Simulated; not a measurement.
**C₃H₆F₂S: trial inputs and their diagnosis**

3 inputs were typed for C₃H₆F₂S. Each is run as it stands; the log then has to tell whether the result can be used.

Computed with an electronic-structure code, Gaussian basis. Level: the settings change from run to run.

## (1) The geometry

An earlier PBE0-D4 in a triple-zeta def2 set relaxation fixed the geometry.

SMILES `CSC(C)(F)F`, 12 atoms, charge 0, spin multiplicity 1.

Atoms are counted from 1 here; the program's logs count them from 0.

Bond lengths: C1–S2 1.798 Å, C1–H7 1.090 Å, C1–H8 1.090 Å, C1–H9 1.089 Å, S2–C3 1.816 Å, C3–C4 1.502 Å, C3–F5 1.357 Å, C3–F6 1.362 Å, C4–H10 1.092 Å, C4–H11 1.089 Å, C4–H12 1.089 Å. Angles: S2–C1–H7 105.8°, S2–C1–H8 112.2°, S2–C1–H9 110.8°, H7–C1–H8 108.5°, H7–C1–H9 108.7°, H8–C1–H9 110.6°, C1–S2–C3 99.9°, S2–C3–C4 116.1°, S2–C3–F5 105.0°, S2–C3–F6 110.1°, C4–C3–F5 109.7°, C4–C3–F6 109.0°, F5–C3–F6 106.6°, C3–C4–H10 108.7°, C3–C4–H11 110.4°, C3–C4–H12 109.6°, H10–C4–H11 108.9°, H10–C4–H12 109.8° and more.

## (2) Input 1

File in.yaml:

```yaml
crystal:
  periodic: [false, false, false]
  atoms:
    - {symbol: C, position_ang: [-1.038870, -0.886588, 1.265674]}
    - {symbol: S, position_ang: [0.667392, -0.332321, 1.384384]}
    - {symbol: C, position_ang: [0.727459, 0.796952, -0.036024]}
    - {symbol: C, position_ang: [0.562631, 0.166269, -1.389003]}
    - {symbol: F, position_ang: [1.942804, 1.395625, 0.043424]}
    - {symbol: F, position_ang: [-0.201401, 1.782136, 0.110433]}
    - {symbol: H, position_ang: [-1.226277, -1.468192, 2.168739]}
    - {symbol: H, position_ang: [-1.203932, -1.528140, 0.399805]}
    - {symbol: H, position_ang: [-1.720720, -0.036996, 1.249305]}
    - {symbol: H, position_ang: [0.637021, 0.945004, -2.150462]}
    - {symbol: H, position_ang: [-0.412666, -0.312331, -1.468769]}
    - {symbol: H, position_ang: [1.343358, -0.576620, -1.543504]}
basis:
  gaussian: {orbitals: 6-31G}
magnetization: {spin_polarized: true, initial_magnetization: 1}
hamiltonian: {xc: {name: wB97X}}
output: {forces: true}
```

The run is started by

```sh
dft run in.yaml --threads 4 --pin off --events-out ev --progress --plain --max-ram 10444MiB
```

Log:

```text
Error: a molecule whose nuclei and cores have a total charge of 58 cannot have a net charge of 0 together with 1 unpaired electrons
```

Run time: 0.05 s. Hardware: 4 threads of Intel Xeon at 2.80GHz, shared host.

What is wrong: Refused before any calculation. The number of unpaired electrons doesn't fit the electron count. Fix: make charge and initial_magnetization agree: an even electron count takes an even number of unpaired electrons.

## (3) Input 2

File in.yaml:

```yaml
crystal:
  periodic: [false, false, false]
  atoms:
    - {symbol: C, position_ang: [-1.038870, -0.886588, 1.265674]}
    - {symbol: S, position_ang: [0.667392, -0.332321, 1.384384]}
    - {symbol: C, position_ang: [0.727459, 0.796952, -0.036024]}
    - {symbol: C, position_ang: [0.562631, 0.166269, -1.389003]}
    - {symbol: F, position_ang: [1.942804, 1.395625, 0.043424]}
    - {symbol: F, position_ang: [-0.201401, 1.782136, 0.110433]}
    - {symbol: H, position_ang: [-1.226277, -1.468192, 2.168739]}
    - {symbol: H, position_ang: [-1.203932, -1.528140, 0.399805]}
    - {symbol: H, position_ang: [0.637021, 0.995004, -2.150462]}
    - {symbol: H, position_ang: [0.637021, 0.945004, -2.150462]}
    - {symbol: H, position_ang: [-0.412666, -0.312331, -1.468769]}
    - {symbol: H, position_ang: [1.343358, -0.576620, -1.543504]}
basis:
  gaussian: {orbitals: def2-TZVPD}
hamiltonian: {xc: {name: HF}}
accuracy: high
scf: {lower_state_search: off}
output: {forces: true}
```

Launched as before.

Log:

```text
Functional definition: HF
  name "HF"
  cite "Fock, Z. Phys. 61, 126 (1930) doi:10.1007/BF01340294"
  parent pbe
  exchange = exact_x
  correlation = 0
these checks for a lower state are left out or cut short: stability, starts, cluster_reference, orbital_swaps, neighbouring_geometries, increment
4714 factors; integrals over basis functions are off by at most 4.2e-9 eV
mean field evaluation 1: about -19159.6981 eV, gradient 5.1e1 eV
mean field evaluation 2: about -19159.8537 eV, gradient 5.1e1 eV
mean field evaluation 4: about -19166.3052 eV, gradient 5.4e0 eV
mean field evaluation 8: about -19166.4351 eV, gradient 5.6e-1 eV
mean field evaluation 16: about -19166.4378 eV, gradient 3.2e-7 eV
mean field -19166.43783892 eV, -704.3535991021 hartree, gradient 1.7e-8 eV, S^2 0.000000; 0 other end points of the search recorded, 1 dependent functions left out
the calculation of the forces begins
reference -19166.43783892 eV, -704.3535991021 hartree; 29, 29 occupied and 261, 261 virtual orbitals, 4714 factors
Total energy: -19166.43783892 eV, -704.3535991021 hartree
Atom 0 at    -1.038870    -0.886588     1.265674 Å, force    -0.569707     0.196485    -0.132878 eV/Å
Atom 1 at     0.667392    -0.332321     1.384384 Å, force     0.032877    -0.796995    -1.734891 eV/Å
Atom 2 at     0.727459     0.796952    -0.036024 Å, force    -0.101459     2.233620     3.269692 eV/Å
Atom 3 at     0.562631     0.166269    -1.389003 Å, force    -0.522702    -5.315626     5.093097 eV/Å
Atom 4 at     1.942804     1.395625     0.043424 Å, force    -0.715225    -0.118274    -1.027091 eV/Å
Atom 5 at    -0.201401     1.782136     0.110433 Å, force     1.025991    -0.623805    -1.139982 eV/Å
Atom 6 at    -1.226277    -1.468192     2.168739 Å, force     0.001420     0.358011    -0.096391 eV/Å
Atom 7 at    -1.203932    -1.528140     0.399805 Å, force     0.487735    -0.480601     0.147098 eV/Å
Atom 8 at     0.637021     0.995004    -2.150462 Å, force     0.375099  5737.181532    -3.794562 eV/Å
Atom 9 at     0.637021     0.945004    -2.150462 Å, force    -0.179351 -5734.593487     0.954412 eV/Å
Atom 10 at    -0.412666    -0.312331    -1.468769 Å, force     0.029408     0.961585    -0.647472 eV/Å
Atom 11 at     1.343358    -0.576620    -1.543504 Å, force     0.135916     0.997555    -0.891032 eV/Å
Dipole moment:     0.709482     0.200265    -2.182514 e Å
Checks for a lower state left out: stability, starts, cluster_reference, orbital_swaps, neighbouring_geometries, increment
```

It took 43 s on 4 threads of Intel Xeon at 2.80GHz, shared host; peak memory 2.5 GiB.

What is wrong: The run converged, but a converged run isn't a right one. One atom was put on top of another. The shortest distance is 0.05 Å (H9–H10), against 1.09 Å in the relaxed molecule. Its energy is no property of the relaxed molecule. To mend it, restore the atom's position.

## (4) Input 3

File in.yaml:

```yaml
crystal:
  periodic: [false, false, false]
  atoms:
    - {symbol: C, position_ang: [-0.906488, -0.733076, 1.319462]}
    - {symbol: S, position_ang: [0.688588, -0.319411, 1.492785]}
    - {symbol: C, position_ang: [0.741872, 0.702917, -0.024777]}
    - {symbol: C, position_ang: [0.602819, 0.256720, -1.625044]}
    - {symbol: F, position_ang: [2.032560, 1.254092, -0.097935]}
    - {symbol: F, position_ang: [-0.040113, 1.759301, 0.058102]}
    - {symbol: H, position_ang: [-1.285014, -1.442458, 2.237134]}
    - {symbol: H, position_ang: [-1.032739, -1.352597, 0.384864]}
    - {symbol: H, position_ang: [-1.794053, -0.132992, 1.355563]}
    - {symbol: H, position_ang: [0.693001, 0.979766, -2.167060]}
    - {symbol: H, position_ang: [-0.314608, -0.458116, -1.530171]}
    - {symbol: H, position_ang: [1.337086, -0.820001, -1.631246]}
basis:
  gaussian: {orbitals: ANO-RCC-VTZP}
hamiltonian: {xc: {name: PBE0}, dispersion: d4}
relax: {f_tol: 0.0001, max_steps: 2}
```

Same command.

Log:

```text
Functional definition: PBE0
  name "PBE0"
  cite "Adamo & Barone, J. Chem. Phys. 110, 6158 (1999) doi:10.1063/1.478522"
  cite "Perdew, Burke & Ernzerhof, Phys. Rev. Lett. 77, 3865 (1996) doi:10.1103/PhysRevLett.77.3865"
  parent pbe
  parameter a = 0.25
  parameter kappa = 0.804
  parameter beta = 0.06672455060314922
  exchange = (1 - a)*pbe_x(kappa = kappa, mu = beta*pi^2/3) + a*exact_x
  correlation = pbe_c(beta = beta)
1815 factors; their error is unknown
mean field evaluation 1: about -19493.6285 eV, gradient 6.4e1 eV
mean field evaluation 2: about -19488.6070 eV, gradient 7.7e1 eV
mean field evaluation 4: about -19502.0657 eV, gradient 3.7e0 eV
mean field evaluation 8: about -19502.0926 eV, gradient 7.7e-2 eV
mean field evaluation 16: about -19502.1796 eV, gradient 1.3e-4 eV
mean field -19502.17957394 eV, -716.6918802901 hartree, gradient 4.3e-5 eV, S^2 0.000000; 0 other end points of the search recorded, 0 dependent functions left out
the calculation of the forces begins
reference -19502.17962662 eV, -716.6918822263 hartree; 29, 29 occupied and 239, 239 virtual orbitals, 1815 factors
relax step   1: F+E_penalty+E_count = -19502.39391534 eV  Δ(F+E_penalty+E_count) = +0.000e0 eV  max|allowed force component| = 1.524e1 eV/Å  Δτ_max = 0.0000 Å  (29 SCF iters, accepted)
these checks for a lower state are left out or cut short: starts, cluster_reference, orbital_swaps, neighbouring_geometries, increment
1815 factors; their error is unknown
mean field -19505.03195660 eV, -716.7967034194 hartree, gradient 1.5e-5 eV, S^2 0.000000; 0 other end points of the search recorded, 0 dependent functions left out
the calculation of the forces begins
reference -19505.03200769 eV, -716.7967052970 hartree; 29, 29 occupied and 239, 239 virtual orbitals, 1815 factors
relax step   2: F+E_penalty+E_count = -19505.24611784 eV  Δ(F+E_penalty+E_count) = -2.852e0 eV  max|allowed force component| = 3.457e0 eV/Å  Δτ_max = 0.1992 Å  (37 SCF iters, accepted)
Error: geometry relaxation did not converge after 2 steps: max|allowed force component| = 3.46e0 eV/Å (threshold 1.0e-4). Raise `relax.max_steps` over both its present limit and 2, loosen `relax.f_tol`, or start from a geometry closer to equilibrium. Where this run's directory can be resumed (`checkpoint.write`), a resume goes on for up to `relax.max_steps` more
```

Run time: 40 s. Hardware: 4 threads of Intel Xeon at 2.80GHz, shared host; peak memory 1.2 GiB.

What is wrong: The run did not converge. The relaxation is allowed too few steps for its threshold. The start was also shaken off the relaxed geometry, so there is far to go. To mend it, raise relax.max_steps.

## (5) How the tries ended

```
input              level          ended                                                            cause    time
    1        wB97X/6-31G        refused  the number of unpaired electrons doesn't fit the electron count  0.05 s
    2      HF/def2-TZVPD      converged                               one atom was put on top of another    43 s
    3  PBE0/ANO-RCC-VTZP  not converged        the relaxation is allowed too few steps for its threshold    40 s
```

1 refused, 1 converged, 1 not converged. A refusal costs next to no computing time. The dangerous case is the input that converges on a wrong geometry, charge, spin, basis or grid: often only a look at the input shows it.
